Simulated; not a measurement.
# SiCN (doublet): correlated methods under varied settings at a displaced geometry (v1)

Aim: run SiCN (doublet) at one geometry under a spread of methods and options, and see what each costs and gives.

The runs use an electronic-structure code, Gaussian basis; the settings change from run to run.

15 further runs of the same task are left out: 4 that didn't finish, 11 set aside as unsound or not needed.

## 1. The geometry

The geometry is a PBE0/def2-TZVP stationary point (not a proven minimum) with its atoms shifted at random (size 0.040 Å).

3 atoms, charge 0, spin multiplicity 2.

Atoms are counted from 1 here; the program's logs count them from 0.

Bond lengths: N1–C2 1.151 Å, C2–Si3 1.801 Å. Angles: N1–C2–Si3 176.9°.

## 2. MP2 on UHF/cc-pVDZ

The input, in.yaml:

```yaml
crystal:
  periodic: [false, false, false]
  atoms:
    - {symbol: N, position_ang: [-0.015433, -0.009008, -1.367460]}
    - {symbol: C, position_ang: [-0.016266, -0.025151, -0.216113]}
    - {symbol: Si, position_ang: [0.031698, 0.034159, 1.583573]}
basis:
  gaussian: {orbitals: cc-pVDZ, fitting: {mean_field: def2-universal-jkfit}}
magnetization: {spin_polarized: true, initial_magnetization: 1}
correlation: {method: mp2, electrons: all}
output: {forces: true}
```

Started as:

```bash
dft run in.yaml --threads 1 --pin off --events-out ev --progress --plain --max-ram 2393MiB
```

The log of the run:

```text
Functional definition: HF
  name "HF"
  cite "Fock, Z. Phys. 61, 126 (1930) doi:10.1007/BF01340294"
  parent pbe
  exchange = exact_x
  correlation = 0
280 factors; integrals over basis functions are off by at most 2.8e-2 eV
mean field evaluation 1: about -10369.1925 eV, gradient 2.1e1 eV
mean field evaluation 2: about -10370.8691 eV, gradient 1.9e1 eV
mean field evaluation 4: about -10372.5973 eV, gradient 1.6e0 eV
mean field evaluation 8: about -10372.6584 eV, gradient 2.0e-1 eV
mean field evaluation 16: about -10372.6588 eV, gradient 1.8e-6 eV
mean field evaluation 32: about -10372.6595 eV, gradient 3.5e-3 eV
mean field evaluation 64: about -10372.2608 eV, gradient 2.9e0 eV
mean field -10372.65998399 eV, -381.1882235701 hartree, gradient 2.0e-6 eV, S^2 0.867129; 11 other end points of the search recorded, 0 dependent functions left out
reference -10372.65998399 eV, -381.1882235701 hartree; 14, 13 occupied and 32, 33 virtual orbitals, 280 factors
second order -8.99103413 eV of doubles, -0.00000000 eV of singles
the calculation of the forces begins
Total energy: -10381.65101811 eV, -381.5186379799 hartree
Atom 0 at    -0.015433    -0.009008    -1.367460 Å, force    -0.029049    -0.074276     1.911355 eV/Å
Atom 1 at    -0.016266    -0.025151    -0.216113 Å, force    -0.016102     0.026932    -4.269585 eV/Å
Atom 2 at     0.031698     0.034159     1.583573 Å, force     0.045151     0.047344     2.358229 eV/Å
Dipole moment:     0.003220    -0.002128     0.598902 e Å
```

It took 2.2 s on 1 thread of Arm Neoverse V1, shared host.

From the report: ⟨S²⟩ of the determinant 0.867 (pure doublet: 0.75).

## 3. CCSD(T) on ROHF/cc-pVDZ

The input, in.yaml:

```yaml
crystal:
  periodic: [false, false, false]
  atoms:
    - {symbol: N, position_ang: [-0.015433, -0.009008, -1.367460]}
    - {symbol: C, position_ang: [-0.016266, -0.025151, -0.216113]}
    - {symbol: Si, position_ang: [0.031698, 0.034159, 1.583573]}
basis:
  gaussian: {orbitals: cc-pVDZ}
magnetization: {spin_polarized: false, initial_magnetization: 1}
correlation: {method: ccsd_t, electrons: all}
output: {forces: true}
```

The command is unchanged.

The log of the run:

```text
Functional definition: HF
  name "HF"
  cite "Fock, Z. Phys. 61, 126 (1930) doi:10.1007/BF01340294"
  parent pbe
  exchange = exact_x
  correlation = 0
456 factors; integrals over basis functions are off by at most 8.1e-4 eV
mean field evaluation 1: about -10369.3215 eV, gradient 2.8e1 eV
mean field evaluation 2: about -10369.3262 eV, gradient 2.8e1 eV
mean field evaluation 4: about -10372.3593 eV, gradient 3.4e0 eV
mean field evaluation 8: about -10372.4699 eV, gradient 1.5e-1 eV
mean field evaluation 16: about -10372.4487 eV, gradient 1.4e0 eV
mean field evaluation 32: about -10372.4688 eV, gradient 2.7e-1 eV
mean field evaluation 64: about -10372.4447 eV, gradient 1.5e0 eV
mean field evaluation 96: about -10372.4690 eV, gradient 1.5e-2 eV
mean field evaluation 128: about -10367.1703 eV, gradient 2.2e0 eV
mean field evaluation 160: about -10362.9525 eV, gradient 1.8e-1 eV
mean field evaluation 192: about -10368.1914 eV, gradient 2.8e-1 eV
mean field evaluation 224: about -10367.2162 eV, gradient 3.4e-3 eV
mean field evaluation 256: about -10372.4702 eV, gradient 2.6e-4 eV
mean field -10372.47024288 eV, -381.1812507130 hartree, gradient 3.4e-6 eV, S^2 0.750000; 7 other end points of the search recorded, 0 dependent functions left out
mean field evaluation 288: about -10372.6427 eV, gradient 3.2e-1 eV
mean field evaluation 320: about -10372.6613 eV, gradient 4.1e-3 eV
mean field evaluation 352: about -10372.6602 eV, gradient 3.2e-4 eV
determinant -10372.47024288 eV, -381.1812507130 hartree, with singles and doubles -10382.43127426 eV, -381.5473118645 hartree
determinant -10372.46897417 eV, -381.1812040888 hartree, with singles and doubles -10382.43020207 eV, -381.5472724621 hartree
determinant -10372.47024288 eV, -381.1812507130 hartree, with singles and doubles -10382.43111481 eV, -381.5473060048 hartree
determinant -10372.46897417 eV, -381.1812040888 hartree, with singles and doubles -10382.43004277 eV, -381.5472666079 hartree
reference -10372.47024288 eV, -381.1812507130 hartree; 14, 13 occupied and 32, 33 virtual orbitals, 456 factors
second order -9.37111624 eV of doubles, -0.06841542 eV of singles
cycle   1  -9.96087177 eV  change    1.7e-7 eV  update   2.6e-6
cycle   2  -9.96086791 eV  change    3.9e-6 eV  update   1.7e-6
cycle   3  -9.96086696 eV  change    9.5e-7 eV  update   1.0e-6
cycle   4  -9.96086807 eV  change   -1.1e-6 eV  update   2.3e-7
cycle   5  -9.96086824 eV  change   -1.7e-7 eV  update   1.2e-7
cycle   6  -9.96086812 eV  change    1.3e-7 eV  update   6.4e-8
cycle   7  -9.96086813 eV  change   -1.6e-8 eV  update   4.6e-8
cycle   8  -9.96086816 eV  change   -2.9e-8 eV  update   3.6e-8
cycle   9  -9.96086817 eV  change   -9.4e-9 eV  update   2.5e-8
cycle  10  -9.96086817 eV  change    2.4e-9 eV  update   2.4e-8
cycle  11  -9.96086816 eV  change    8.3e-9 eV  update   1.9e-8
cycle  12  -9.96086816 eV  change    2.2e-9 eV  update   1.7e-8
cycle  13  -9.96086815 eV  change    3.1e-9 eV  update   1.5e-8
cycle  14  -9.96086815 eV  change    1.8e-9 eV  update   1.6e-8
cycle  15  -9.96086814 eV  change    7.2e-9 eV  update   1.3e-8
cycle  16  -9.96086813 eV  change    1.1e-8 eV  update   1.2e-8
cycle  17  -9.96086813 eV  change    8.6e-9 eV  update   1.3e-8
cycle  18  -9.96086812 eV  change    3.0e-9 eV  update   1.1e-8
cycle  19  -9.96086812 eV  change    1.8e-9 eV  update   1.1e-8
cycle  20  -9.96086812 eV  change   -3.0e-9 eV  update   9.4e-9
cycle  21  -9.96086812 eV  change   2.3e-10 eV  update   9.8e-9
cycle   1  -9.96086766 eV  update   1.2e-7
cycle   2  -9.96086769 eV  change   -3.6e-8 eV  update   4.0e-8
cycle   3  -9.96086763 eV  change    6.0e-8 eV  update   1.6e-8
cycle   4  -9.96086763 eV  change    3.2e-9 eV  update   6.8e-9
cycle   5  -9.96086763 eV  change  -2.7e-10 eV  update   2.7e-9
perturbative correction -0.43128707 eV, -0.0158495075 hartree
the calculation of the forces begins
Total energy: -10382.86239758 eV, -381.5631553541 hartree
Atom 0 at    -0.015433    -0.009008    -1.367460 Å, force    -0.015325     0.031702    -4.538594 eV/Å
Atom 1 at    -0.016266    -0.025151    -0.216113 Å, force    -0.018676    -0.068038     2.816144 eV/Å
Atom 2 at     0.031698     0.034159     1.583573 Å, force     0.034001     0.036335     1.722450 eV/Å
Dipole moment:     0.004462     0.001156     0.508738 e Å
```

Run time: 45 s. Hardware: 1 thread of Arm Neoverse V1, shared host; peak memory 0.28 GiB.

From the report: correlation -10.3922 eV; T1 0.015; largest double amplitude 0.09.

## 4. BCCD(T) on UHF/cc-pVDZ

Edit in.yaml of step 3 so:

```diff
@@ -8,4 +8,5 @@
   gaussian: {orbitals: cc-pVDZ}
-magnetization: {spin_polarized: false, initial_magnetization: 1}
-correlation: {method: ccsd_t, electrons: all}
+magnetization: {spin_polarized: true, initial_magnetization: 1}
+hamiltonian: {pseudopotentials: {relativity: none}}
+correlation: {method: bccd_t, electrons: outside_noble_gas}
 output: {forces: true}
```

The command is unchanged.

The log of the run:

```text
Functional definition: HF
  name "HF"
  cite "Fock, Z. Phys. 61, 126 (1930) doi:10.1007/BF01340294"
  parent pbe
  exchange = exact_x
  correlation = 0
456 factors; integrals over basis functions are off by at most 8.1e-4 eV
mean field evaluation 1: about -10369.1894 eV, gradient 2.1e1 eV
mean field evaluation 2: about -10369.1941 eV, gradient 2.1e1 eV
mean field evaluation 4: about -10372.4606 eV, gradient 3.2e0 eV
mean field evaluation 8: about -10372.6462 eV, gradient 2.5e-1 eV
mean field evaluation 16: about -10372.6614 eV, gradient 2.3e-6 eV
mean field evaluation 32: about -10372.6613 eV, gradient 7.8e-3 eV
mean field evaluation 64: about -10372.6602 eV, gradient 7.7e-3 eV
mean field evaluation 96: about -10372.6606 eV, gradient 1.4e-1 eV
mean field evaluation 128: about -10372.6532 eV, gradient 6.1e-1 eV
mean field evaluation 160: about -10372.6602 eV, gradient 8.7e-3 eV
mean field evaluation 192: about -10368.6960 eV, gradient 1.3e-2 eV
mean field evaluation 224: about -10369.5227 eV, gradient 3.4e-1 eV
mean field evaluation 256: about -10369.5428 eV, gradient 9.0e-4 eV
mean field evaluation 288: about -10372.6600 eV, gradient 4.2e-2 eV
mean field evaluation 320: about -10369.6925 eV, gradient 2.2e0 eV
mean field evaluation 352: about -10369.5422 eV, gradient 7.8e-2 eV
mean field evaluation 384: about -10368.6953 eV, gradient 8.5e-2 eV
mean field evaluation 416: about -10368.4600 eV, gradient 1.8e-3 eV
mean field evaluation 448: about -10367.2936 eV, gradient 9.9e-2 eV
mean field evaluation 480: about -10367.6175 eV, gradient 3.9e0 eV
mean field evaluation 512: about -10367.1118 eV, gradient 9.8e0 eV
mean field evaluation 544: about -10367.8202 eV, gradient 7.6e-1 eV
mean field evaluation 576: about -10368.6953 eV, gradient 3.8e-4 eV
mean field evaluation 608: about -10369.5419 eV, gradient 1.1e-1 eV
mean field evaluation 640: about -10367.2441 eV, gradient 1.2e0 eV
mean field -10372.66135538 eV, -381.1882739680 hartree, gradient 2.3e-6 eV, S^2 0.867028; 15 other end points of the search recorded, 0 dependent functions left out
determinant -10372.66135538 eV, -381.1882739680 hartree, with singles and doubles -10382.16209736 eV, -381.5374197958 hartree
determinant -10372.66021511 eV, -381.1882320638 hartree, with singles and doubles -10382.16107520 eV, -381.5373822319 hartree
determinant -10369.54318708 eV, -381.0736833963 hartree, with singles and doubles -10379.12960429 eV, -381.4259777310 hartree
determinant -10369.54277098 eV, -381.0736681048 hartree, with singles and doubles -10379.12929729 eV, -381.4259664487 hartree
determinant -10369.33078038 eV, -381.0658775942 hartree, with singles and doubles -10378.92803731 eV, -381.4185702812 hartree
determinant -10372.66135538 eV, -381.1882739680 hartree, with singles and doubles -10382.16377806 eV, -381.5374815604 hartree
determinant -10372.66021511 eV, -381.1882320638 hartree, with singles and doubles -10382.16273116 eV, -381.5374430873 hartree
7 core orbitals not correlated: weight in the atoms' cores, before any rotation towards them, 1.000 or more for the frozen orbitals, at most 0.000 for the correlated occupied ones
reference -10372.66135538 eV, -381.1882739680 hartree; 7, 6 occupied and 32, 33 virtual orbitals, 456 factors
second order -8.69316495 eV of doubles, -0.00000000 eV of singles
cycle   1  -9.45957959 eV  change    4.3e-2 eV  update   1.4e-2
cycle   2  -9.48239320 eV  change   -2.3e-2 eV  update   7.0e-3
cycle   3  -9.47429672 eV  change    8.1e-3 eV  update   5.2e-3
cycle   4  -9.47064770 eV  change    3.6e-3 eV  update   2.7e-3
cycle   5  -9.47249975 eV  change   -1.9e-3 eV  update   1.2e-3
cycle   6  -9.47263760 eV  change   -1.4e-4 eV  update   5.0e-4
cycle   7  -9.47261807 eV  change    2.0e-5 eV  update   2.2e-4
cycle   8  -9.47263524 eV  change   -1.7e-5 eV  update   9.3e-5
cycle   9  -9.47259606 eV  change    3.9e-5 eV  update   4.3e-5
cycle  10  -9.47259790 eV  change   -1.8e-6 eV  update   2.5e-5
cycle  11  -9.47260386 eV  change   -6.0e-6 eV  update   1.7e-5
cycle  12  -9.47258930 eV  change    1.5e-5 eV  update   1.1e-5
cycle  13  -9.47259644 eV  change   -7.1e-6 eV  update   5.7e-6
cycle  14  -9.47259654 eV  change   -9.4e-8 eV  update   2.5e-6
cycle  15  -9.47259692 eV  change   -3.8e-7 eV  update   1.1e-6
cycle  16  -9.47259742 eV  change   -5.0e-7 eV  update   5.4e-7
cycle  17  -9.47259766 eV  change   -2.4e-7 eV  update   3.2e-7
cycle  18  -9.47259734 eV  change    3.1e-7 eV  update   1.6e-7
cycle  19  -9.47259735 eV  change   -8.4e-9 eV  update   9.4e-8
cycle  20  -9.47259734 eV  change    1.7e-8 eV  update   5.6e-8
cycle  21  -9.47259733 eV  change    4.0e-9 eV  update   3.9e-8
cycle  22  -9.47259722 eV  change    1.1e-7 eV  update   3.2e-8
cycle  23  -9.47259722 eV  change   -2.5e-9 eV  update   2.3e-8
cycle  24  -9.47259721 eV  change    1.6e-8 eV  update   1.9e-8
cycle  25  -9.47259719 eV  change    1.7e-8 eV  update   1.5e-8
cycle  26  -9.47259722 eV  change   -3.5e-8 eV  update   1.5e-8
cycle   1  -9.47259701 eV  update   1.4e-7
cycle   2  -9.47259715 eV  change   -1.4e-7 eV  update   5.3e-8
cycle   3  -9.47259712 eV  change    2.2e-8 eV  update   2.1e-8
cycle   4  -9.47259714 eV  change   -1.2e-8 eV  update   8.6e-9
cycle   5  -9.47259714 eV  change   -6.1e-9 eV  update   3.3e-9
cycle   6  -9.47259714 eV  change   1.6e-11 eV  update   1.6e-9
perturbative correction -0.44666167 eV, -0.0164145137 hartree
the calculation of the forces begins
mean field evaluation 672: about -10372.6614 eV, gradient 2.3e-6 eV
Total energy: -10382.58061420 eV, -381.5528000058 hartree
Atom 0 at    -0.015433    -0.009008    -1.367460 Å, force    -0.014442     0.034208    -4.616119 eV/Å
Atom 1 at    -0.016266    -0.025151    -0.216113 Å, force    -0.021267    -0.072909     2.849439 eV/Å
Atom 2 at     0.031698     0.034159     1.583573 Å, force     0.035709     0.038701     1.766680 eV/Å
Dipole moment:     0.004426     0.001109     0.507630 e Å
```

It took 18 s on 1 thread of Arm Neoverse V1, shared host.

From the report: ⟨S²⟩ of the determinant 0.867 (pure doublet: 0.75); correlation -9.9193 eV; largest double amplitude 0.09.

(Part 1 of 2 ends here.)
